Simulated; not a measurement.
# SiH4+ (doublet): correlated methods under varied settings at a displaced geometry (v2)

What do other methods and options give for SiH4+ (doublet) at this geometry, and how long do they take?

Method: the settings change from run to run; program: unnamed code, Gaussian basis.

20 further runs of the same task are left out: 6 for a known fault of the program, 3 that didn't finish, 11 set aside as unsound or not needed.

**1. The geometry**

The geometry is a PBE0/def2-TZVP stationary point (not a proven minimum) with its atoms shifted at random (size 0.100 Å).

5 atoms, charge 1, spin multiplicity 2.

Atoms are counted from 1 here; the program's logs count them from 0.

Bond lengths: Si1–H2 1.562 Å, Si1–H3 1.561 Å, Si1–H4 1.467 Å, Si1–H5 1.668 Å. Angles: H2–Si1–H3 90.0°, H2–Si1–H4 91.7°, H2–Si1–H5 170.2°, H3–Si1–H4 176.0°, H3–Si1–H5 88.8°, H4–Si1–H5 88.8°.

Coordinates:

```xyz
5
charge 1, multiplicity 2
Si    0.0115    0.0061    0.0014
H    -0.1645    1.1053    1.0968
H    -0.0936   -1.1018    1.0956
H     0.0232    1.0106   -1.0677
H    -0.0855   -1.1832   -1.1636
```

**2. CCSD/def2-TZVP**

File in.yaml:

```yaml
crystal:
  periodic: [false, false, false]
  atoms:
    - {symbol: Si, position_ang: [0.011501, 0.006071, 0.001400]}
    - {symbol: H, position_ang: [-0.164539, 1.105304, 1.096773]}
    - {symbol: H, position_ang: [-0.093596, -1.101809, 1.095550]}
    - {symbol: H, position_ang: [0.023199, 1.010581, -1.067708]}
    - {symbol: H, position_ang: [-0.085537, -1.183241, -1.163634]}
basis:
  gaussian: {orbitals: def2-TZVP, fitting: {mean_field: def2-universal-jkfit}}
total_charge: 1
magnetization: {spin_polarized: true, initial_magnetization: 1}
hamiltonian: {xc: {name: B3LYP}}
correlation: {method: ccsd, electrons: valence}
output: {forces: true}
```

On the command line:

```bash
$ dft run in.yaml --threads 1 --pin off --events-out ev --progress --plain --max-ram 2393MiB
```

Output, cut to the lines that bear on the results:

```text
Functional definition: B3LYP
  name "B3LYP"
  cite "Stephens, Devlin, Chabalowski & Frisch, J. Phys. Chem. 98, 11623 (1994) doi:10.1021/j100096a001"
  cite "Becke, Phys. Rev. A 38, 3098 (1988) doi:10.1103/PhysRevA.38.3098"
  cite "Lee, Yang & Parr, Phys. Rev. B 37, 785 (1988) doi:10.1103/PhysRevB.37.785"
  cite "Vosko, Wilk & Nusair, Can. J. Phys. 58, 1200 (1980) doi:10.1139/p80-159"
[...]
200 factors; integrals over basis functions are off by at most 8.0e-1 eV
[...]
mean field -7930.70471827 eV, -291.4480227718 hartree, gradient 2.8e-6 eV, S^2 0.762049; 0 other end points of the search recorded, 0 dependent functions left out
5 core orbitals not correlated: weight in the atoms' cores, before any rotation towards them, 1.000 or more for the frozen orbitals, at most 0.000 for the correlated occupied ones
reference -7912.72871396 eV, -290.7874167978 hartree; 4, 3 occupied and 52, 53 virtual orbitals, 200 factors
second order -3.22554303 eV of doubles, -0.19475907 eV of singles
cycle   1  -3.95014393 eV  change   -5.3e-1 eV  update   5.6e-2
[...]
cycle  13  -4.17068159 eV  change    2.3e-6 eV  update   2.3e-6
[...]
Total energy: -7916.89939555 eV, -290.9406865194 hartree
Atom 0 at     0.011501     0.006071     0.001400 Å, force    -0.779572    -0.727310     0.662886 eV/Å
Atom 1 at    -0.164539     1.105304     1.096773 Å, force     0.051821    -0.403106    -0.286456 eV/Å
Atom 2 at    -0.093596    -1.101809     1.095550 Å, force     0.342056     0.137961    -0.447252 eV/Å
Atom 3 at     0.023199     1.010581    -1.067708 Å, force     0.357445     0.398296    -0.686031 eV/Å
Atom 4 at    -0.085537    -1.183241    -1.163634 Å, force     0.028250     0.594160     0.756852 eV/Å
Dipole moment:     0.037935    -0.064218    -0.017877 e Å
```

It took 4.5 s on 1 thread of Arm Neoverse V1, shared host.

From the report: ⟨S²⟩ of the determinant 0.762 (pure doublet: 0.75); correlation -4.1707 eV; T1 0.014; largest double amplitude 0.05. The orbitals are Kohn-Sham ones, so correlation energy and T1 don't compare with those on Hartree-Fock orbitals.

**3. CASCI(5,6)/cc-pVDZ**

File in.yaml:

```yaml
crystal:
  periodic: [false, false, false]
  atoms:
    - {symbol: Si, position_ang: [0.011501, 0.006071, 0.001400]}
    - {symbol: H, position_ang: [-0.164539, 1.105304, 1.096773]}
    - {symbol: H, position_ang: [-0.093596, -1.101809, 1.095550]}
    - {symbol: H, position_ang: [0.023199, 1.010581, -1.067708]}
    - {symbol: H, position_ang: [-0.085537, -1.183241, -1.163634]}
basis:
  gaussian: {orbitals: cc-pVDZ}
total_charge: 1
magnetization: {spin_polarized: false, initial_magnetization: 1}
correlation: {active_space: {window: {electrons: 5, orbitals: 6}, fixed_orbitals: true, states: [{multiplicity: 2, weights: [0.5, 1]}, {multiplicity: 4, weights: [1]}]}}
scf: {lower_state_search: full}
```

The command is unchanged.

Output:

```text
Functional definition: HF
  name "HF"
  cite "Fock, Z. Phys. 61, 126 (1930) doi:10.1007/BF01340294"
  parent pbe
  exchange = exact_x
  correlation = 0
720 factors; integrals over basis functions are off by at most 2.1e-7 eV
mean field evaluation 1: about -7912.1453 eV, gradient 7.0e0 eV
mean field evaluation 2: about -7912.1629 eV, gradient 7.1e0 eV
mean field evaluation 4: about -7912.4490 eV, gradient 4.2e-1 eV
mean field evaluation 8: about -7912.4567 eV, gradient 1.8e-1 eV
mean field evaluation 16: about -7888.3881 eV, gradient 3.6e1 eV
mean field evaluation 32: about -7912.4593 eV, gradient 2.2e-5 eV
mean field evaluation 64: about -7912.4593 eV, gradient 4.4e-6 eV
mean field -7912.45932640 eV, -290.7775169876 hartree, gradient 2.7e-6 eV, S^2 0.750000; 3 other end points of the search recorded, 0 dependent functions left out
reference -7912.45932640 eV, -290.7775169876 hartree; 9, 8 occupied and 29, 30 virtual orbitals, 720 factors
state -7912.85022564 eV, -290.7918822699 hartree
state -7910.73907103 eV, -290.7142987686 hartree
state -7908.60490565 eV, -290.6358696378 hartree
Total energy: -7910.30763580 eV, -290.6984438166 hartree
```

Run time: 0.48 s. Hardware: 1 thread of Arm Neoverse V1, shared host.

From the report: 300 determinants; active occupations (of the averaged states) 1.96, 1.53, 0.80, 0.69, 0.02, 0.00.

**4. CISD/def2-SVPD**

File in.yaml:

```yaml
crystal:
  periodic: [false, false, false]
  atoms:
    - {symbol: Si, position_ang: [0.011501, 0.006071, 0.001400]}
    - {symbol: H, position_ang: [-0.164539, 1.105304, 1.096773]}
    - {symbol: H, position_ang: [-0.093596, -1.101809, 1.095550]}
    - {symbol: H, position_ang: [0.023199, 1.010581, -1.067708]}
    - {symbol: H, position_ang: [-0.085537, -1.183241, -1.163634]}
basis:
  gaussian: {orbitals: def2-SVPD}
total_charge: 1
magnetization: {spin_polarized: false, initial_magnetization: 1}
correlation: {active_space: {ras: {orbitals: [3, 1, 47], electrons: 7, max_holes: 2, max_particles: 2}, fixed_orbitals: true}}
output: {forces: true}
```

The command is unchanged.

Output, cut to the lines that bear on the results:

```text
Functional definition: HF
  name "HF"
  cite "Fock, Z. Phys. 61, 126 (1930) doi:10.1007/BF01340294"
  parent pbe
[...]
548 factors; integrals over basis functions are off by at most 1.1e-3 eV
[...]
mean field -7910.05897933 eV, -290.6893058599 hartree, gradient 1.0e-6 eV, S^2 0.750000; 2 other end points of the search recorded, 0 dependent functions left out
reference -7910.05897933 eV, -290.6893058599 hartree; 9, 8 occupied and 47, 48 virtual orbitals, 548 factors
state -7913.81036686 eV, -290.8271668089 hartree
[...]
Total energy: -7913.81036686 eV, -290.8271668089 hartree
Atom 0 at     0.011501     0.006071     0.001400 Å, force    -0.805104    -0.848582     0.595458 eV/Å
Atom 1 at    -0.164539     1.105304     1.096773 Å, force     0.046798    -0.383965    -0.252600 eV/Å
Atom 2 at    -0.093596    -1.101809     1.095550 Å, force     0.352988     0.130824    -0.410423 eV/Å
Atom 3 at     0.023199     1.010581    -1.067708 Å, force     0.373945     0.476006    -0.734793 eV/Å
Atom 4 at    -0.085537    -1.183241    -1.163634 Å, force     0.031372     0.625716     0.802357 eV/Å
Dipole moment:     0.040669    -0.058311    -0.011964 e Å
```

Wall time 4.5 s (1 thread of Arm Neoverse V1, shared host); peak memory 0.4 GiB.

From the report: 53,631 determinants.

**5. NEVPT4(SD)(1,3)/STO-3G**

in.yaml: that of step 4 with these lines changed.

```diff
@@ -9,6 +9,5 @@
 basis:
-  gaussian: {orbitals: def2-SVPD}
+  gaussian: {orbitals: STO-3G}
 total_charge: 1
 magnetization: {spin_polarized: false, initial_magnetization: 1}
-correlation: {active_space: {ras: {orbitals: [3, 1, 47], electrons: 7, max_holes: 2, max_particles: 2}, fixed_orbitals: true}}
-output: {forces: true}
+correlation: {method: fic_nevpt4_sd, electrons: outside_noble_gas, active_space: {window: {electrons: 1, orbitals: 3}}}
```

Launched as before.

Output:

```text
Functional definition: HF
  name "HF"
  cite "Fock, Z. Phys. 61, 126 (1930) doi:10.1007/BF01340294"
  parent pbe
  exchange = exact_x
  correlation = 0
145 factors; integrals over basis functions are off by at most 1.5e-5 eV
mean field evaluation 1: about -7822.0125 eV, gradient 8.6e0 eV
mean field evaluation 2: about -7822.0229 eV, gradient 8.6e0 eV
mean field evaluation 4: about -7822.3661 eV, gradient 4.5e-1 eV
mean field evaluation 8: about -7822.3779 eV, gradient 1.5e-2 eV
mean field -7822.37793197 eV, -287.4670868015 hartree, gradient 1.9e-6 eV, S^2 0.750000; 0 other end points of the search recorded, 0 dependent functions left out
reference -7822.37793197 eV, -287.4670868015 hartree; 9, 8 occupied and 4, 5 virtual orbitals, 145 factors
state -7822.37793197 eV, -287.4670868015 hartree
state -7822.37793197 eV, -287.4670868015 hartree; corrected -7824.73928124 eV, -287.5538647870 hartree
WARN: 2 active orbitals are nearly empty or full. The corrections depend on them more than the energy does, and are more stable in an active space without them
Total energy: -7824.73928124 eV, -287.5538647870 hartree
```

It took 0.21 s on 1 thread of Arm Neoverse V1, shared host.

From the report: 3 determinants; active occupations 1.00, 0.00, 0.00. The report marks this result as in doubt.

**6. BCCD/cc-pVDZ**

in.yaml: that of step 5 with these lines changed.

```diff
@@ -9,5 +9,8 @@
 basis:
-  gaussian: {orbitals: STO-3G}
+  gaussian: {orbitals: cc-pVDZ}
 total_charge: 1
-magnetization: {spin_polarized: false, initial_magnetization: 1}
-correlation: {method: fic_nevpt4_sd, electrons: outside_noble_gas, active_space: {window: {electrons: 1, orbitals: 3}}}
+magnetization: {spin_polarized: true, initial_magnetization: 1}
+hamiltonian: {xc: {name: PBE}}
+correlation: {method: bccd, electrons: valence}
+scf: {lower_state_search: light}
+output: {forces: true}
```

Launched as before.

Output, cut to the lines that bear on the results:

```text
Functional definition: PBE
  name "PBE"
  cite "Perdew, Burke & Ernzerhof, Phys. Rev. Lett. 77, 3865 (1996) doi:10.1103/PhysRevLett.77.3865"
  parent pbe
[...]
354 factors; integrals over basis functions are off by at most 1.2e-3 eV
[...]
mean field -7925.30407126 eV, -291.2495526548 hartree, gradient 2.4e-6 eV, S^2 0.756938; 1 other end points of the search recorded, 0 dependent functions left out
5 core orbitals not correlated: weight in the atoms' cores, before any rotation towards them, 1.000 or more for the frozen orbitals, at most 0.000 for the correlated occupied ones
reference -7912.38340217 eV, -290.7747268238 hartree; 4, 3 occupied and 29, 30 virtual orbitals, 354 factors
second order -2.91034178 eV of doubles, -0.20796726 eV of singles
cycle   1  -3.63900610 eV  change   -5.2e-1 eV  update   5.4e-2
[...]
cycle  14  -3.84895037 eV  change   -1.5e-6 eV  update   1.4e-6
[...]
Total energy: -7916.23235254 eV, -290.9161731409 hartree
Atom 0 at     0.011501     0.006071     0.001400 Å, force    -0.785190    -0.850256     0.658683 eV/Å
Atom 1 at    -0.164539     1.105304     1.096773 Å, force     0.026032    -0.241765    -0.131961 eV/Å
Atom 2 at    -0.093596    -1.101809     1.095550 Å, force     0.354645     0.012763    -0.309141 eV/Å
Atom 3 at     0.023199     1.010581    -1.067708 Å, force     0.385379     0.584747    -0.869871 eV/Å
Atom 4 at    -0.085537    -1.183241    -1.163634 Å, force     0.019133     0.494509     0.652291 eV/Å
Dipole moment:     0.034358    -0.060211    -0.016548 e Å
```

It took 3 s on 1 thread of Arm Neoverse V1, shared host.

From the report: ⟨S²⟩ of the determinant 0.757 (pure doublet: 0.75); correlation -3.8490 eV; largest double amplitude 0.06.

**7. CCSDT(Q) on UHF/cc-pVDZ**

in.yaml: that of step 6 with these lines changed.

```diff
@@ -12,5 +12,3 @@
 magnetization: {spin_polarized: true, initial_magnetization: 1}
-hamiltonian: {xc: {name: PBE}}
-correlation: {method: bccd, electrons: valence}
-scf: {lower_state_search: light}
-output: {forces: true}
+correlation: {method: ccsdt_q, electrons: outside_noble_gas}
+accuracy: high
```

Same command.

Output, cut to the lines that bear on the results:

```text
Functional definition: HF
  name "HF"
  cite "Fock, Z. Phys. 61, 126 (1930) doi:10.1007/BF01340294"
  parent pbe
[...]
851 factors; integrals over basis functions are off by at most 3.5e-9 eV
[...]
mean field -7912.80430099 eV, -290.7901945700 hartree, gradient 9.8e-8 eV, S^2 0.807983; 1 other end points of the search recorded, 0 dependent functions left out
determinant -7912.80430099 eV, -290.7901945700 hartree, with singles and doubles -7916.30843734 eV, -290.9189692056 hartree
determinant -7909.46409637 eV, -290.6674443141 hartree, with singles and doubles -7914.20739221 eV, -290.8417572212 hartree
5 core orbitals not correlated: weight in the atoms' cores, before any rotation towards them, 1.000 or more for the frozen orbitals, at most 0.000 for the correlated occupied ones
reference -7912.80430099 eV, -290.7901945700 hartree; 4, 3 occupied and 29, 30 virtual orbitals, 851 factors
second order -2.63169499 eV of doubles, -0.00000000 eV of singles
cycle   1  -3.20013940 eV  change   -5.7e-1 eV  update   6.7e-2
[...]
cycle  31  -3.60541254 eV  change  -3.6e-10 eV  update  8.2e-10
perturbative correction -0.00199745 eV, -0.0000734048 hartree
Total energy: -7916.41171098 eV, -290.9227644418 hartree
```

Run time: 15 s. Hardware: 1 thread of Arm Neoverse V1, shared host.

From the report: ⟨S²⟩ of the determinant 0.808 (pure doublet: 0.75); correlation -3.6074 eV; T1 0.025; largest double amplitude 0.07.

**8. All runs side by side**

Where basis and cores are those of an earlier UCCSDT(Q)/cc-pVDZ run (-7916.4117 eV), and the state is the same kind, the miss against it is given. † marks a result that the program doubts.

| level | correlated | functions | energy (eV) | from UCCSDT(Q) (meV) | time |
| --- | --- | --- | --- | --- | --- |
| CCSD/def2-TZVP (on B3LYP orbitals) | valence | 61 | -7916.8994 |  | 4.5 s |
| CASCI(5,6)/cc-pVDZ (mean of several states) |  | 38 | -7910.3076 |  | 0.48 s |
| CISD/def2-SVPD | outside noble gas | 56 | -7913.8104 |  | 4.5 s |
| NEVPT4(SD)(1,3)/STO-3G † | outside noble gas | 13 | -7824.7393 |  | 0.21 s |
| BCCD/cc-pVDZ (on PBE orbitals) | valence | 38 | -7916.2324 | 179.4 | 3 s |
| CCSDT(Q) on UHF/cc-pVDZ | outside noble gas | 38 | -7916.4117 | 0.0 | 15 s |

**9. What came out**

| quantity | value |
| --- | --- |
| runs | 6 |
| quickest | NEVPT4(SD)(1,3)/STO-3G †, 0.21 s |
| slowest | CCSDT(Q) on UHF/cc-pVDZ, 15 s |

What this shows: Total energies in different bases, with other cores or another treatment of relativity can't be set against each other. CCSDT(Q) on UHF/cc-pVDZ took 69 times as long as NEVPT4(SD)(1,3)/STO-3G †; the jobs differ in more than the method. Among the correlated runs with a miss given, it spans -0 to +179 meV. Cores frozen from Kohn-Sham orbitals shift the total energy.
